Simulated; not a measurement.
ScAl$_{3}$ (Cu3Au type, Pm-3m), PBE in a plane-wave PAW code, all energies at zero smearing, with the estimated change up to a 700 eV cutoff added, with one set of potentials and settings (totals compare only within such a set). Cell of 4 atoms (1 Sc, 3 Al): -3750.136 eV.

| element | reference phase | E (eV/atom) |
|---|---|---|
| Sc | P6_3/mmc, 2 atoms in the cell | -2135.8109 |
| Al | Fm-3m, 1 atoms in the cell | -537.5055 |

Formation energy per atom, worked out: (-3750.136 − 1×(-2135.8109) − 3×(-537.5055))/4 = -0.452 eV/atom (-44 kJ per mol of atoms), at 0 K, without zero-point energy or fitted corrections.

Measured, for comparison: ΔH_f (eV/atom) -0.45 [room temperature; 298 K; as given in Amanda Wang, Ryan Kingsbury, Matthew McDermott et al., Scientific Reports (2021), doi:10.1038/s41598-021-94550-5] against -0.45. The calculation is for a static lattice.

The cell was relaxed with PBE under the symmetry of its start. No spin polarisation was allowed. The references are the lowest solids computed at this level, not always the standard phases.

Potentials: the earlier of the program's two PAW sets.
